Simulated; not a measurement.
# BH3 (triplet): B3LYP, wB97M-V over a scan of the distance B1–H3, cc-pVDZ

How well do these functionals follow the top wave-function level for BH3 (triplet) over a scan of the distance B1–H3?

Program: an electronic-structure code, Gaussian basis. Level of theory: cc-pVDZ, all electrons in the functionals. These are calculated values, not measurements.

The runs, in order: B3LYP, wB97M-V, at 0.934 Å; 1.059 Å; 1.186 Å; 1.307 Å; 1.473 Å; 1.624 Å; 1.902 Å; 2.185 Å; 2.644 Å; 3.153 Å; 4.080 Å.

16 further runs of the same task are left out: 15 that didn't finish, 1 set aside as unsound or not needed.

## Step 1: What is computed

The geometry derives from a PBE0/def2-TZVP stationary point (not a proven minimum). One bond is set to the value named and the two fragments are kept rigid.

4 atoms, charge 0, spin multiplicity 3.

Atoms are counted from 1 here; the program's logs count them from 0.

Bond lengths: B1–H2 1.281 Å, B1–H3 1.186 Å, B1–H4 1.281 Å. Angles: H2–B1–H3 117.7°, H2–B1–H4 49.8°, H3–B1–H4 117.7°.

No dispersion term is added; wB97M-V holds VV10 nonlocal correlation. B3LYP takes the VWN-RPA correlation.

The geometry shown and the zero of energy belong to the point 1.186 Å. The yardstick, FCI, and other wave-function levels (R restricted, U unrestricted, valence and pair active spaces) come from earlier runs.

## Step 2: B3LYP, 0.934 Å

in.yaml

```yaml
crystal:
  periodic: [false, false, false]
  atoms:
    - {symbol: B, position_ang: [-0.103660, 0.000008, 0.103614]}
    - {symbol: H, position_ang: [0.322650, 0.539087, -0.977325]}
    - {symbol: H, position_ang: [0.466618, -0.000037, 0.843303]}
    - {symbol: H, position_ang: [0.322567, -0.539134, -0.977326]}
basis:
  gaussian: {orbitals: cc-pVDZ}
magnetization: {spin_polarized: true, initial_magnetization: 2}
hamiltonian: {xc: {name: B3LYP}}
```

On the command line:

```bash
> dft run in.yaml --threads 1 --pin off --events-out ev --progress --plain --max-ram 2393MiB
```

What it wrote:

```text
Functional definition: B3LYP
  name "B3LYP"
  cite "Stephens, Devlin, Chabalowski & Frisch, J. Phys. Chem. 98, 11623 (1994) doi:10.1021/j100096a001"
  cite "Becke, Phys. Rev. A 38, 3098 (1988) doi:10.1103/PhysRevA.38.3098"
  cite "Lee, Yang & Parr, Phys. Rev. B 37, 785 (1988) doi:10.1103/PhysRevB.37.785"
  cite "Vosko, Wilk & Nusair, Can. J. Phys. 58, 1200 (1980) doi:10.1139/p80-159"
  parameter a0 = 0.2
  parameter ax = 0.72
  parameter ac = 0.81
  exchange = (1 - a0 - ax)*slater_x + ax*b88_x + a0*exact_x
  correlation = (1 - ac)*vwn_rpa_c + ac*lyp_c
328 factors; their error is unknown
mean field evaluation 1: about -717.7144 eV, gradient 1.3e1 eV
mean field evaluation 2: about -718.4394 eV, gradient 8.2e0 eV
mean field evaluation 4: about -718.9662 eV, gradient 1.6e-1 eV
mean field evaluation 8: about -718.9575 eV, gradient 8.8e-3 eV
mean field -718.95749373 eV, -26.4212005676 hartree, gradient 7.8e-6 eV, S^2 2.001890; 0 other end points of the search recorded, 0 dependent functions left out
reference -718.95766664 eV, -26.4212069219 hartree; 5, 3 occupied and 24, 26 virtual orbitals, 328 factors
Total energy: -718.95766664 eV, -26.4212069219 hartree
```

Wall time 0.36 s (1 thread of Arm Neoverse V2, shared host).

From the report: ⟨S²⟩ of the determinant 2.002 (pure triplet: 2.00).

## Step 3: B3LYP, 1.059 Å

in.yaml

```yaml
crystal:
  periodic: [false, false, false]
  atoms:
    - {symbol: B, position_ang: [-0.109220, 0.000008, 0.096402]}
    - {symbol: H, position_ang: [0.317090, 0.539087, -0.984537]}
    - {symbol: H, position_ang: [0.537379, -0.000042, 0.935086]}
    - {symbol: H, position_ang: [0.317007, -0.539134, -0.984538]}
basis:
  gaussian: {orbitals: cc-pVDZ}
magnetization: {spin_polarized: true, initial_magnetization: 2}
hamiltonian: {xc: {name: B3LYP}}
```

Launched as before.

What it wrote:

```text
Functional definition: B3LYP
  name "B3LYP"
  cite "Stephens, Devlin, Chabalowski & Frisch, J. Phys. Chem. 98, 11623 (1994) doi:10.1021/j100096a001"
  cite "Becke, Phys. Rev. A 38, 3098 (1988) doi:10.1103/PhysRevA.38.3098"
  cite "Lee, Yang & Parr, Phys. Rev. B 37, 785 (1988) doi:10.1103/PhysRevB.37.785"
  cite "Vosko, Wilk & Nusair, Can. J. Phys. 58, 1200 (1980) doi:10.1139/p80-159"
  parameter a0 = 0.2
  parameter ax = 0.72
  parameter ac = 0.81
  exchange = (1 - a0 - ax)*slater_x + ax*b88_x + a0*exact_x
  correlation = (1 - ac)*vwn_rpa_c + ac*lyp_c
328 factors; their error is unknown
mean field evaluation 1: about -719.0686 eV, gradient 1.1e1 eV
mean field evaluation 2: about -719.6406 eV, gradient 7.1e0 eV
mean field evaluation 4: about -720.0344 eV, gradient 1.5e-1 eV
mean field evaluation 8: about -720.0255 eV, gradient 1.1e-2 eV
mean field -720.02553519 eV, -26.4604503675 hartree, gradient 8.4e-6 eV, S^2 2.002076; 0 other end points of the search recorded, 0 dependent functions left out
reference -720.02571067 eV, -26.4604568161 hartree; 5, 3 occupied and 24, 26 virtual orbitals, 328 factors
Total energy: -720.02571067 eV, -26.4604568161 hartree
```

Run time: 0.36 s. Hardware: 1 thread of Arm Neoverse V2, shared host.

From the report: ⟨S²⟩ of the determinant 2.002 (pure triplet: 2.00).

## Step 4: B3LYP, 1.186 Å

in.yaml

```yaml
crystal:
  periodic: [false, false, false]
  atoms:
    - {symbol: B, position_ang: [-0.114887, 0.000009, 0.089052]}
    - {symbol: H, position_ang: [0.311423, 0.539087, -0.991887]}
    - {symbol: H, position_ang: [0.609492, -0.000048, 1.028622]}
    - {symbol: H, position_ang: [0.311340, -0.539134, -0.991888]}
basis:
  gaussian: {orbitals: cc-pVDZ}
magnetization: {spin_polarized: true, initial_magnetization: 2}
hamiltonian: {xc: {name: B3LYP}}
```

The command is unchanged.

What it wrote:

```text
Functional definition: B3LYP
  name "B3LYP"
  cite "Stephens, Devlin, Chabalowski & Frisch, J. Phys. Chem. 98, 11623 (1994) doi:10.1021/j100096a001"
  cite "Becke, Phys. Rev. A 38, 3098 (1988) doi:10.1103/PhysRevA.38.3098"
  cite "Lee, Yang & Parr, Phys. Rev. B 37, 785 (1988) doi:10.1103/PhysRevB.37.785"
  cite "Vosko, Wilk & Nusair, Can. J. Phys. 58, 1200 (1980) doi:10.1139/p80-159"
  parameter a0 = 0.2
  parameter ax = 0.72
  parameter ac = 0.81
  exchange = (1 - a0 - ax)*slater_x + ax*b88_x + a0*exact_x
  correlation = (1 - ac)*vwn_rpa_c + ac*lyp_c
328 factors; their error is unknown
mean field evaluation 1: about -719.5586 eV, gradient 9.6e0 eV
mean field evaluation 2: about -720.0177 eV, gradient 6.3e0 eV
mean field evaluation 4: about -720.3307 eV, gradient 1.5e-1 eV
mean field evaluation 8: about -720.3211 eV, gradient 1.4e-2 eV
mean field -720.32107503 eV, -26.4713112562 hartree, gradient 1.3e-5 eV, S^2 2.002272; 0 other end points of the search recorded, 0 dependent functions left out
reference -720.32125038 eV, -26.4713177003 hartree; 5, 3 occupied and 24, 26 virtual orbitals, 328 factors
Total energy: -720.32125038 eV, -26.4713177003 hartree
```

Wall time 0.36 s (1 thread of Arm Neoverse V2, shared host).

From the report: ⟨S²⟩ of the determinant 2.002 (pure triplet: 2.00).

## Step 5: B3LYP, 1.307 Å

in.yaml

```yaml
crystal:
  periodic: [false, false, false]
  atoms:
    - {symbol: B, position_ang: [-0.120252, 0.000009, 0.082093]}
    - {symbol: H, position_ang: [0.306058, 0.539088, -0.998846]}
    - {symbol: H, position_ang: [0.677770, -0.000053, 1.117182]}
    - {symbol: H, position_ang: [0.305975, -0.539133, -0.998847]}
basis:
  gaussian: {orbitals: cc-pVDZ}
magnetization: {spin_polarized: true, initial_magnetization: 2}
hamiltonian: {xc: {name: B3LYP}}
```

Same command.

What it wrote:

```text
Functional definition: B3LYP
  name "B3LYP"
  cite "Stephens, Devlin, Chabalowski & Frisch, J. Phys. Chem. 98, 11623 (1994) doi:10.1021/j100096a001"
  cite "Becke, Phys. Rev. A 38, 3098 (1988) doi:10.1103/PhysRevA.38.3098"
  cite "Lee, Yang & Parr, Phys. Rev. B 37, 785 (1988) doi:10.1103/PhysRevB.37.785"
  cite "Vosko, Wilk & Nusair, Can. J. Phys. 58, 1200 (1980) doi:10.1139/p80-159"
  parameter a0 = 0.2
  parameter ax = 0.72
  parameter ac = 0.81
  exchange = (1 - a0 - ax)*slater_x + ax*b88_x + a0*exact_x
  correlation = (1 - ac)*vwn_rpa_c + ac*lyp_c
328 factors; their error is unknown
mean field evaluation 1: about -719.5606 eV, gradient 8.7e0 eV
mean field evaluation 2: about -719.9413 eV, gradient 5.8e0 eV
mean field evaluation 4: about -720.2098 eV, gradient 1.5e-1 eV
mean field evaluation 8: about -720.1989 eV, gradient 1.6e-2 eV
mean field -720.19891670 eV, -26.4668220205 hartree, gradient 2.1e-5 eV, S^2 2.002438; 0 other end points of the search recorded, 0 dependent functions left out
reference -720.19909045 eV, -26.4668284056 hartree; 5, 3 occupied and 24, 26 virtual orbitals, 328 factors
Total energy: -720.19909045 eV, -26.4668284056 hartree
```

Run time: 0.36 s. Hardware: 1 thread of Arm Neoverse V2, shared host.

From the report: ⟨S²⟩ of the determinant 2.002 (pure triplet: 2.00).

From 1.186 Å: +2.8 kcal/mol.

## Step 6: B3LYP, 1.473 Å

in.yaml

```yaml
crystal:
  periodic: [false, false, false]
  atoms:
    - {symbol: B, position_ang: [-0.127636, 0.000010, 0.072515]}
    - {symbol: H, position_ang: [0.298674, 0.539088, -1.008424]}
    - {symbol: H, position_ang: [0.771741, -0.000061, 1.239069]}
    - {symbol: H, position_ang: [0.298591, -0.539133, -1.008425]}
basis:
  gaussian: {orbitals: cc-pVDZ}
magnetization: {spin_polarized: true, initial_magnetization: 2}
hamiltonian: {xc: {name: B3LYP}}
```

The command is unchanged.

What it wrote:

```text
Functional definition: B3LYP
  name "B3LYP"
  cite "Stephens, Devlin, Chabalowski & Frisch, J. Phys. Chem. 98, 11623 (1994) doi:10.1021/j100096a001"
  cite "Becke, Phys. Rev. A 38, 3098 (1988) doi:10.1103/PhysRevA.38.3098"
  cite "Lee, Yang & Parr, Phys. Rev. B 37, 785 (1988) doi:10.1103/PhysRevB.37.785"
  cite "Vosko, Wilk & Nusair, Can. J. Phys. 58, 1200 (1980) doi:10.1139/p80-159"
  parameter a0 = 0.2
  parameter ax = 0.72
  parameter ac = 0.81
  exchange = (1 - a0 - ax)*slater_x + ax*b88_x + a0*exact_x
  correlation = (1 - ac)*vwn_rpa_c + ac*lyp_c
328 factors; their error is unknown
mean field evaluation 1: about -719.1860 eV, gradient 7.8e0 eV
mean field evaluation 2: about -719.4872 eV, gradient 5.4e0 eV
mean field evaluation 4: about -719.7283 eV, gradient 1.8e-1 eV
mean field evaluation 8: about -719.7159 eV, gradient 2.5e-2 eV
mean field -719.71588954 eV, -26.4490710997 hartree, gradient 3.3e-5 eV, S^2 2.002552; 0 other end points of the search recorded, 0 dependent functions left out
reference -719.71606461 eV, -26.4490775334 hartree; 5, 3 occupied and 24, 26 virtual orbitals, 328 factors
Total energy: -719.71606461 eV, -26.4490775334 hartree
```

Wall time 0.36 s (1 thread of Arm Neoverse V2, shared host).

From the report: ⟨S²⟩ of the determinant 2.003 (pure triplet: 2.00).

From 1.186 Å: +14.0 kcal/mol.

## Step 7: B3LYP, 1.624 Å

in.yaml

```yaml
crystal:
  periodic: [false, false, false]
  atoms:
    - {symbol: B, position_ang: [-0.134353, 0.000010, 0.063802]}
    - {symbol: H, position_ang: [0.291957, 0.539089, -1.017137]}
    - {symbol: H, position_ang: [0.857221, -0.000067, 1.349943]}
    - {symbol: H, position_ang: [0.291874, -0.539132, -1.017138]}
basis:
  gaussian: {orbitals: cc-pVDZ}
magnetization: {spin_polarized: true, initial_magnetization: 2}
hamiltonian: {xc: {name: B3LYP}}
```

Launched as before.

What it wrote:

```text
Functional definition: B3LYP
  name "B3LYP"
  cite "Stephens, Devlin, Chabalowski & Frisch, J. Phys. Chem. 98, 11623 (1994) doi:10.1021/j100096a001"
  cite "Becke, Phys. Rev. A 38, 3098 (1988) doi:10.1103/PhysRevA.38.3098"
  cite "Lee, Yang & Parr, Phys. Rev. B 37, 785 (1988) doi:10.1103/PhysRevB.37.785"
  cite "Vosko, Wilk & Nusair, Can. J. Phys. 58, 1200 (1980) doi:10.1139/p80-159"
  parameter a0 = 0.2
  parameter ax = 0.72
  parameter ac = 0.81
  exchange = (1 - a0 - ax)*slater_x + ax*b88_x + a0*exact_x
  correlation = (1 - ac)*vwn_rpa_c + ac*lyp_c
328 factors; their error is unknown
mean field evaluation 1: about -718.6765 eV, gradient 7.2e0 eV
mean field evaluation 2: about -718.9219 eV, gradient 5.3e0 eV
mean field evaluation 4: about -719.1605 eV, gradient 2.3e-1 eV
mean field evaluation 8: about -719.1470 eV, gradient 1.4e-2 eV
mean field -719.14697578 eV, -26.4281639047 hartree, gradient 1.7e-5 eV, S^2 2.002409; 0 other end points of the search recorded, 0 dependent functions left out
reference -719.14715404 eV, -26.4281704554 hartree; 5, 3 occupied and 24, 26 virtual orbitals, 328 factors
Total energy: -719.14715404 eV, -26.4281704554 hartree
```

Run time: 0.34 s. Hardware: 1 thread of Arm Neoverse V2, shared host.

From the report: ⟨S²⟩ of the determinant 2.002 (pure triplet: 2.00).

From 1.186 Å: +27.1 kcal/mol.

## Step 8: B3LYP, 1.902 Å

in.yaml

```yaml
crystal:
  periodic: [false, false, false]
  atoms:
    - {symbol: B, position_ang: [-0.146720, 0.000011, 0.047762]}
    - {symbol: H, position_ang: [0.279590, 0.539090, -1.033177]}
    - {symbol: H, position_ang: [1.014594, -0.000080, 1.554067]}
    - {symbol: H, position_ang: [0.279507, -0.539131, -1.033178]}
basis:
  gaussian: {orbitals: cc-pVDZ}
magnetization: {spin_polarized: true, initial_magnetization: 2}
hamiltonian: {xc: {name: B3LYP}}
```

Same command.

What it wrote (excerpt; [...] marks lines left out):

```text
Functional definition: B3LYP
  name "B3LYP"
  cite "Stephens, Devlin, Chabalowski & Frisch, J. Phys. Chem. 98, 11623 (1994) doi:10.1021/j100096a001"
  cite "Becke, Phys. Rev. A 38, 3098 (1988) doi:10.1103/PhysRevA.38.3098"
  cite "Lee, Yang & Parr, Phys. Rev. B 37, 785 (1988) doi:10.1103/PhysRevB.37.785"
  cite "Vosko, Wilk & Nusair, Can. J. Phys. 58, 1200 (1980) doi:10.1139/p80-159"
[...]
328 factors; their error is unknown
[...]
mean field -718.07764883 eV, -26.3888668641 hartree, gradient 2.1e-5 eV, S^2 2.002324; 0 other end points of the search recorded, 0 dependent functions left out
reference -718.07783504 eV, -26.3888737069 hartree; 5, 3 occupied and 24, 26 virtual orbitals, 328 factors
Total energy: -718.07783504 eV, -26.3888737069 hartree
```

It took 0.39 s on 1 thread of Arm Neoverse V2, shared host.

From the report: ⟨S²⟩ of the determinant 2.002 (pure triplet: 2.00).

From 1.186 Å: +51.7 kcal/mol.

## Step 9: B3LYP, 2.185 Å

in.yaml

```yaml
crystal:
  periodic: [false, false, false]
  atoms:
    - {symbol: B, position_ang: [-0.159309, 0.000012, 0.031433]}
    - {symbol: H, position_ang: [0.267001, 0.539091, -1.049506]}
    - {symbol: H, position_ang: [1.174798, -0.000092, 1.761862]}
    - {symbol: H, position_ang: [0.266918, -0.539130, -1.049507]}
basis:
  gaussian: {orbitals: cc-pVDZ}
magnetization: {spin_polarized: true, initial_magnetization: 2}
hamiltonian: {xc: {name: B3LYP}}
```

Launched as before.

What it wrote (excerpt; [...] marks lines left out):

```text
Functional definition: B3LYP
  name "B3LYP"
  cite "Stephens, Devlin, Chabalowski & Frisch, J. Phys. Chem. 98, 11623 (1994) doi:10.1021/j100096a001"
  cite "Becke, Phys. Rev. A 38, 3098 (1988) doi:10.1103/PhysRevA.38.3098"
  cite "Lee, Yang & Parr, Phys. Rev. B 37, 785 (1988) doi:10.1103/PhysRevB.37.785"
  cite "Vosko, Wilk & Nusair, Can. J. Phys. 58, 1200 (1980) doi:10.1139/p80-159"
[...]
328 factors; their error is unknown
[...]
mean field -717.18138490 eV, -26.3559297719 hartree, gradient 2.3e-5 eV, S^2 2.053164; 3 other end points of the search recorded, 0 dependent functions left out
reference -717.18158206 eV, -26.3559370174 hartree; 5, 3 occupied and 24, 26 virtual orbitals, 328 factors
Total energy: -717.18158206 eV, -26.3559370174 hartree
```

Run time: 0.51 s. Hardware: 1 thread of Arm Neoverse V2, shared host.

From the report: ⟨S²⟩ of the determinant 2.053 (pure triplet: 2.00).

From 1.186 Å: +72.4 kcal/mol.

## Step 10: B3LYP, 2.644 Å

in.yaml

```yaml
crystal:
  periodic: [false, false, false]
  atoms:
    - {symbol: B, position_ang: [-0.179727, 0.000014, 0.004950]}
    - {symbol: H, position_ang: [0.246583, 0.539093, -1.075989]}
    - {symbol: H, position_ang: [1.434634, -0.000112, 2.098888]}
    - {symbol: H, position_ang: [0.246500, -0.539128, -1.075990]}
basis:
  gaussian: {orbitals: cc-pVDZ}
magnetization: {spin_polarized: true, initial_magnetization: 2}
hamiltonian: {xc: {name: B3LYP}}
```

The command is unchanged.

What it wrote (excerpt; [...] marks lines left out):

```text
Functional definition: B3LYP
  name "B3LYP"
  cite "Stephens, Devlin, Chabalowski & Frisch, J. Phys. Chem. 98, 11623 (1994) doi:10.1021/j100096a001"
  cite "Becke, Phys. Rev. A 38, 3098 (1988) doi:10.1103/PhysRevA.38.3098"
  cite "Lee, Yang & Parr, Phys. Rev. B 37, 785 (1988) doi:10.1103/PhysRevB.37.785"
  cite "Vosko, Wilk & Nusair, Can. J. Phys. 58, 1200 (1980) doi:10.1139/p80-159"
[...]
328 factors; their error is unknown
[...]
mean field -716.45685967 eV, -26.3293039609 hartree, gradient 2.0e-5 eV, S^2 2.200406; 1 other end points of the search recorded, 0 dependent functions left out
reference -716.45707642 eV, -26.3293119266 hartree; 5, 3 occupied and 24, 26 virtual orbitals, 328 factors
Total energy: -716.45707642 eV, -26.3293119266 hartree
```

Wall time 0.57 s (1 thread of Arm Neoverse V2, shared host).

From the report: ⟨S²⟩ of the determinant 2.200 (pure triplet: 2.00).

From 1.186 Å: +89.1 kcal/mol.

## Step 11: B3LYP, 3.153 Å

in.yaml

```yaml
crystal:
  periodic: [false, false, false]
  atoms:
    - {symbol: B, position_ang: [-0.202369, 0.000016, -0.024419]}
    - {symbol: H, position_ang: [0.223941, 0.539094, -1.105358]}
    - {symbol: H, position_ang: [1.722774, -0.000135, 2.472626]}
    - {symbol: H, position_ang: [0.223858, -0.539127, -1.105359]}
basis:
  gaussian: {orbitals: cc-pVDZ}
magnetization: {spin_polarized: true, initial_magnetization: 2}
hamiltonian: {xc: {name: B3LYP}}
```

The command is unchanged.

What it wrote (excerpt; [...] marks lines left out):

```text
Functional definition: B3LYP
  name "B3LYP"
  cite "Stephens, Devlin, Chabalowski & Frisch, J. Phys. Chem. 98, 11623 (1994) doi:10.1021/j100096a001"
  cite "Becke, Phys. Rev. A 38, 3098 (1988) doi:10.1103/PhysRevA.38.3098"
  cite "Lee, Yang & Parr, Phys. Rev. B 37, 785 (1988) doi:10.1103/PhysRevB.37.785"
  cite "Vosko, Wilk & Nusair, Can. J. Phys. 58, 1200 (1980) doi:10.1139/p80-159"
[...]
328 factors; their error is unknown
[...]
mean field -716.22447009 eV, -26.3207638013 hartree, gradient 3.3e-6 eV, S^2 2.194962; 3 other end points of the search recorded, 0 dependent functions left out
reference -716.22469619 eV, -26.3207721105 hartree; 5, 3 occupied and 24, 26 virtual orbitals, 328 factors
Total energy: -716.22469619 eV, -26.3207721105 hartree
```

Run time: 0.81 s. Hardware: 1 thread of Arm Neoverse V2, shared host.

From the report: ⟨S²⟩ of the determinant 2.195 (pure triplet: 2.00).

From 1.186 Å: +94.5 kcal/mol.

## Step 12: B3LYP, 4.080 Å

in.yaml

```yaml
crystal:
  periodic: [false, false, false]
  atoms:
    - {symbol: B, position_ang: [-0.243605, 0.000019, -0.077905]}
    - {symbol: H, position_ang: [0.182705, 0.539098, -1.158844]}
    - {symbol: H, position_ang: [2.247541, -0.000176, 3.153285]}
    - {symbol: H, position_ang: [0.182622, -0.539123, -1.158845]}
basis:
  gaussian: {orbitals: cc-pVDZ}
magnetization: {spin_polarized: true, initial_magnetization: 2}
hamiltonian: {xc: {name: B3LYP}}
```

Launched as before.

What it wrote (excerpt; [...] marks lines left out):

```text
Functional definition: B3LYP
  name "B3LYP"
  cite "Stephens, Devlin, Chabalowski & Frisch, J. Phys. Chem. 98, 11623 (1994) doi:10.1021/j100096a001"
  cite "Becke, Phys. Rev. A 38, 3098 (1988) doi:10.1103/PhysRevA.38.3098"
  cite "Lee, Yang & Parr, Phys. Rev. B 37, 785 (1988) doi:10.1103/PhysRevB.37.785"
  cite "Vosko, Wilk & Nusair, Can. J. Phys. 58, 1200 (1980) doi:10.1139/p80-159"
[...]
328 factors; their error is unknown
[...]
mean field -716.14932953 eV, -26.3180024366 hartree, gradient 6.6e-6 eV, S^2 2.146118; 3 other end points of the search recorded, 0 dependent functions left out
reference -716.14957562 eV, -26.3180114803 hartree; 5, 3 occupied and 24, 26 virtual orbitals, 328 factors
Total energy: -716.14957562 eV, -26.3180114803 hartree
```

Wall time 1.4 s (1 thread of Arm Neoverse V2, shared host).

From the report: ⟨S²⟩ of the determinant 2.146 (pure triplet: 2.00).

From 1.186 Å: +96.2 kcal/mol.

## Step 13: wB97M-V, 0.934 Å

in.yaml

```yaml
crystal:
  periodic: [false, false, false]
  atoms:
    - {symbol: B, position_ang: [-0.103660, 0.000008, 0.103614]}
    - {symbol: H, position_ang: [0.322650, 0.539087, -0.977325]}
    - {symbol: H, position_ang: [0.466618, -0.000037, 0.843303]}
    - {symbol: H, position_ang: [0.322567, -0.539134, -0.977326]}
basis:
  gaussian: {orbitals: cc-pVDZ}
magnetization: {spin_polarized: true, initial_magnetization: 2}
hamiltonian: {xc: {name: wB97M-V}}
output: {forces: true, orbitals: {seedname: orbitals}}
```

Launched as before.

What it wrote (excerpt; [...] marks lines left out):

```text
Functional definition: wB97M-V
  name "wB97M-V"
  cite "Mardirossian & Head-Gordon, J. Chem. Phys. 144, 214110 (2016) doi:10.1063/1.4952647"
  cite "Becke, J. Chem. Phys. 107, 8554 (1997) doi:10.1063/1.475007"
  cite "Vydrov & Van Voorhis, J. Chem. Phys. 133, 244103 (2010) doi:10.1063/1.3521275"
  # Of w^i u^j: cxij and so on, Table III.
[...]
  gx(w, u) = 1 - cx + cx01*u + cx10*w
  gss(w, u) = css00 + css04*u^4 + css10*w + css20*w^2 + css43*w^4*u^3
  gos(w, u) = cos00 + cos10*w + (cos20 + cos21*u)*w^2 + (cos60 + cos61*u)*w^6
[...]
      + integral(e_c_pw_mod_opposite_spin*gos(b97_w_opposite, b97_u_opposite)) + vv10(b, c)
261 factors; integrals over basis functions are off by at most 1.2e-3 eV
106 factors; integrals over basis functions are off by at most 2.5e-6 eV
[...]
mean field -717.81176505 eV, -26.3790958153 hartree, gradient 1.1e-5 eV, S^2 2.001311; 0 other end points of the search recorded, 0 dependent functions left out
[...]
reference -717.81179302 eV, -26.3790968433 hartree; 5, 3 occupied and 24, 26 virtual orbitals, 261 factors
Total energy: -717.81179302 eV, -26.3790968433 hartree
Atom 0 at    -0.103660     0.000008     0.103614 Å, force    -7.744809     0.000609   -10.147855 eV/Å
Atom 1 at     0.322650     0.539087    -0.977325 Å, force    -0.028226     0.174746    -0.154438 eV/Å
Atom 2 at     0.466618    -0.000037     0.843303 Å, force     7.801288    -0.000614    10.456732 eV/Å
Atom 3 at     0.322567    -0.539134    -0.977326 Å, force    -0.028253    -0.174741    -0.154439 eV/Å
Dipole moment:     0.198409    -0.000015    -0.239973 e Å
```

It took 1.5 s on 1 thread of Arm Neoverse V2, shared host.

From the report: ⟨S²⟩ of the determinant 2.001 (pure triplet: 2.00).

(Continued in part 2 of 2.)
